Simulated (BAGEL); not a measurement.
**C4H4O (furan), step by step**

We compute a single-point energy (HF/def2-SV(P)), then a single-point energy (CASSCF(6,5)/def2-SV(P)) of C4H4O (furan). 

Program for the calculation: BAGEL 1.2.2.

**Measured values to compare with.**

From NIST CCCBDB, for the gas: dipole moment 0.66 D.

The results are compared with them further down.

## 1. The molecule

C4H4O has 9 atoms, charge 0, and is taken as a singlet. SMILES: `c1ccoc1`. The coordinates come from a PBE0-D4/def2-TZVP relaxation.

Bond lengths: C1–C2 1.427 Å, C2–C3 1.353 Å, C3–O4 1.351 Å, C1–C5 1.353 Å, O4–C5 1.351 Å, C1–H6 1.078 Å, C2–H7 1.078 Å, C3–H8 1.077 Å, C5–H9 1.077 Å. Some angles: C1–C2–C3 106.0°, C2–C1–C5 106.0°, C2–C3–O4 110.5°, C3–O4–C5 107.0°, C1–C5–O4 110.5°, C1–C2–H7 127.6°, C3–C2–H7 126.5°, C2–C1–H6 127.6°, C5–C1–H6 126.5°, C2–C3–H8 133.4°.

## 2. The energy at HF/def2-SV(P) (density fitting with tzvpp-jkfit) (run 1)

hf.json

```json
{ "bagel" : [

{
  "title" : "molecule",
  "basis" : "def2-sv_p_.json",
  "df_basis" : "tzvpp-jkfit",
  "angstrom" : "true",
  "finite_nucleus" : "true",
  "geometry" : [
    { "atom" : "C", "xyz" : [    0.281100,    0.977400,   -0.084000 ] },
    { "atom" : "C", "xyz" : [    0.817600,   -0.248800,   -0.579600 ] },
    { "atom" : "C", "xyz" : [   -0.000500,   -1.224800,   -0.122600 ] },
    { "atom" : "O", "xyz" : [   -1.001000,   -0.697400,    0.616400 ] },
    { "atom" : "C", "xyz" : [   -0.817300,    0.641100,    0.630900 ] },
    { "atom" : "H", "xyz" : [    0.663600,    1.973100,   -0.240900 ] },
    { "atom" : "H", "xyz" : [    1.694300,   -0.382300,   -1.192800 ] },
    { "atom" : "H", "xyz" : [   -0.006600,   -2.296600,   -0.230700 ] },
    { "atom" : "H", "xyz" : [   -1.542600,    1.212000,    1.186300 ] }
  ]
},
{
  "title" : "hf"
},
{
  "title" : "print",
  "file" : "orbitals.molden",
  "orbitals" : "true"
}

]}
```

The basis set def2-SV(P) is read from a file made from the Basis Set Exchange's data (not shown).

On the command line:

```
$ BAGEL_NUM_THREADS=1 BAGEL hf.json > hf.out
```

Standard output:

```text
* using 1 threads per process

  ===============================================================
  ===============================================================

  *** Geometry ***

  { "atom" : "C", "xyz" : [      0.531202,      1.847018,     -0.158737 ] },
  { "atom" : "C", "xyz" : [      1.545040,     -0.470164,     -1.095285 ] },
  { "atom" : "C", "xyz" : [     -0.000945,     -2.314537,     -0.231680 ] },
  { "atom" : "O", "xyz" : [     -1.891616,     -1.317895,      1.164827 ] },
  { "atom" : "C", "xyz" : [     -1.544473,      1.211503,      1.192228 ] },
  { "atom" : "H", "xyz" : [      1.254022,      3.728619,     -0.455235 ] },
  { "atom" : "H", "xyz" : [      3.201763,     -0.722442,     -2.254065 ] },
  { "atom" : "H", "xyz" : [     -0.012472,     -4.339945,     -0.435960 ] },
  { "atom" : "H", "xyz" : [     -2.915092,      2.290348,      2.241782 ] },

  Number of auxiliary basis functions:      449

  Since a DF basis is specified, we compute 2- and 3-index integrals:
    o Being stored without compression. Storage requirement is 0.022 GB

  Number of basis functions:       78
  Number of electrons      :       36

    * METHOD: MOLECULE                             0.16

  *** RHF ***

  === Nuclear Repulsion ===
   161.7916438937

      * DIIS with orbital gradients will be used.

  === RHF iteration (def2-sv_p_.json) ===
      0       -228.30522034          0.01525383           0.04
      1       -228.42158266          0.00703786           0.04
      2       -228.44005231          0.00173192           0.04
      3       -228.44168493          0.00042952           0.04
      4       -228.44176406          0.00012219           0.04
      5       -228.44177241          0.00003520           0.04
      6       -228.44177350          0.00002040           0.04
      7       -228.44177390          0.00000490           0.04
      8       -228.44177394          0.00000120           0.04
      9       -228.44177394          0.00000033           0.04
     10       -228.44177394          0.00000011           0.04
     11       -228.44177394          0.00000004           0.04
     12       -228.44177394          0.00000001           0.04
     13       -228.44177394          0.00000001           0.04
    * SCF iteration converged.

    * Permanent dipole moment:
           (   -0.219090,    -0.150102,     0.134058) a.u.

    * METHOD: HF                                   0.70

    * METHOD: PRINT                                0.01

  ===============================================================
```

Wall time 1.1 s (1 thread of Arm Neoverse V2, shared host); peak memory 0.14 GiB.

## 3. The energy at CASSCF(6,5)/def2-SV(P) (density fitting with tzvpp-jkfit, 3 states averaged) (run 2)

casscf.json

```json
{ "bagel": [

{
  "title": "molecule",
  "basis": "def2-sv_p_.json",
  "df_basis": "tzvpp-jkfit",
  "angstrom": true,
  "finite_nucleus": true,
  "geometry": [
    { "atom": "C", "xyz": [       0.281100,       0.977400,      -0.084000 ] },
    { "atom": "C", "xyz": [       0.817600,      -0.248800,      -0.579600 ] },
    { "atom": "C", "xyz": [      -0.000500,      -1.224800,      -0.122600 ] },
    { "atom": "O", "xyz": [      -1.001000,      -0.697400,       0.616400 ] },
    { "atom": "C", "xyz": [      -0.817300,       0.641100,       0.630900 ] },
    { "atom": "H", "xyz": [       0.663600,       1.973100,      -0.240900 ] },
    { "atom": "H", "xyz": [       1.694300,      -0.382300,      -1.192800 ] },
    { "atom": "H", "xyz": [      -0.006600,      -2.296600,      -0.230700 ] },
    { "atom": "H", "xyz": [      -1.542600,       1.212000,       1.186300 ] }
  ]
},

{
  "title": "hf"
},

{
  "title": "casscf",
  "nstate": 3,
  "nact": 5,
  "nclosed": 15,
  "active": [12, 17, 18, 19, 22],
  "maxiter": 200,
  "fci_algorithm": "kh",
  "natocc": true,
  "canonical": true
},

{
  "title": "print",
  "file": "orbitals.molden",
  "orbitals": true
}

]}
```

The basis set def2-SV(P) is read from a file made from the Basis Set Exchange's data (not shown).

On the command line:

```
$ BAGEL_NUM_THREADS=1 BAGEL casscf.json > casscf.out
```

Standard output:

```text
* using 1 threads per process

  ===============================================================
  ===============================================================

  *** Geometry ***

  { "atom" : "C", "xyz" : [      0.531202,      1.847018,     -0.158737 ] },
  { "atom" : "C", "xyz" : [      1.545040,     -0.470164,     -1.095285 ] },
  { "atom" : "C", "xyz" : [     -0.000945,     -2.314537,     -0.231680 ] },
[... 5 lines of this table left out ...]
  { "atom" : "H", "xyz" : [     -2.915092,      2.290348,      2.241782 ] },

  Number of auxiliary basis functions:      449

  Since a DF basis is specified, we compute 2- and 3-index integrals:
    o Being stored without compression. Storage requirement is 0.022 GB

  Number of basis functions:       78
  Number of electrons      :       36

    * METHOD: MOLECULE                             0.16

  *** RHF ***

  === Nuclear Repulsion ===
   161.7916438937

      * DIIS with orbital gradients will be used.

  === RHF iteration (def2-sv_p_.json) ===
      0       -228.30522034          0.01525383           0.04
      1       -228.42158266          0.00703786           0.04
      2       -228.44005231          0.00173192           0.04
[... 10 lines of this table left out ...]
     13       -228.44177394          0.00000001           0.04
    * SCF iteration converged.

    * Permanent dipole moment:
           (   -0.219090,    -0.150102,     0.134058) a.u.

    * METHOD: HF                                   0.69

  ---------------------------
      CASSCF calculation
  ---------------------------

    ==== Active orbitals : =====
         Orbital 12
         Orbital 17
         Orbital 18
         Orbital 19
         Orbital 22
    ============================

    * nstate   :      3
    * nclosed  :     15
    * nact     :      5
    * nvirt    :     58
  === CASSCF iteration (def2-sv_p_.json) ===

    * Using the second-order algorithm

      0  0      -228.47907907     4.76e-03      0.04
      0  1      -228.21142841     0.00e+00      0.04
      0  2      -228.17710639     0.00e+00      0.04
[... 35 lines of this table left out ...]
      9  2      -228.17869897     0.00e+00      0.18

    * Second-order optimization converged. *

     guess   0:   closed 111..                open .....
     guess   1:   closed 11...                open ..11.
     guess   2:   closed 1.1..                open .1.1.

  === FCI iteration ===

      0  0      -228.44004620     1.84e-02      0.00
      0  1      -228.13743283     1.56e-02      0.00
      0  2      -228.06759395     2.34e-02      0.00
[... 55 lines of this table left out ...]
     14  2 *    -228.17869897     3.21e-11      0.00

     * ci vector, state   0, <S^2> = -0.0000
       222..    -0.9625970713
       22.2.     0.1441768332
       2abba     0.0884361816
       2baab     0.0884361816
       2.2.2     0.0803678619
       22..2     0.0748274649
       2.22.     0.0644455870

     * ci vector, state   1, <S^2> = -0.0000
       2b2a.     0.4439723030
       2a2b.     0.4439723030
       22a.b    -0.3984204216
       22b.a    -0.3984204216
       22.2.    -0.2988412374
       22..2     0.1928297999
       2.22.     0.1757437270
       2baba     0.1581206476
       2abab     0.1581206476
       2.2.2    -0.1505487257
       2baab     0.0922128667
       2abba     0.0922128667
       ba22.     0.0772708480
       ab22.     0.0772708480
       2bbaa     0.0659077809
       2aabb     0.0659077809
       2b.a2     0.0561318462
       2a.b2     0.0561318462

     * ci vector, state   2, <S^2> = -0.0000
       22ab.     0.6728627889
       22ba.     0.6728627889
       a2b2.    -0.1209745149
       b2a2.    -0.1209745149
       2a2.b     0.1060626279
       2b2.a     0.1060626279
       22.ab     0.0804715499
       22.ba     0.0804715499
       b22.a    -0.0555535092
       a22.b    -0.0555535092

    * METHOD: CASSCF                               2.05

    * METHOD: PRINT                                0.01

  ===============================================================
```

Run time: 3.3 s. Hardware: 1 thread of Arm Neoverse V2, shared host; peak memory 0.14 GiB.

The roots found:

```csv
excited state,energy (eV)
1,7.012
2,8.406
```

## 4. Summary of results

| quantity | value |
| --- | --- |
| run 1, HF/def2-SV(P): total energy | -228.44177 Eh |
| run 1, HF/def2-SV(P): dipole moment | 0.76 D |
| run 1, HF/def2-SV(P): HOMO energy | -8.81 eV |
| run 1, HF/def2-SV(P): LUMO energy | 4.36 eV |
| run 1, HF/def2-SV(P): HOMO–LUMO gap | 13.17 eV |
| run 2, CASSCF(6,5)/def2-SV(P): energy of the lowest of 3 roots | -228.48762 Eh |
| run 2, CASSCF(6,5)/def2-SV(P): lowest excitation energy within this active space | 7.01 eV |

At HF/def2-SV(P): The measured dipole moment is 0.66 D (NIST CCCBDB); the computed value is 0.10 D (15 %) too high. The orbitals (run 2, CASSCF(6,5)/def2-SV(P)) are averaged over several states, so each root lies above its own optimum (it can stand above Hartree-Fock), and forces and dipoles share that bias. The basis has no diffuse functions, so Rydberg states are missing or pushed up, and the true lowest state may lie lower.
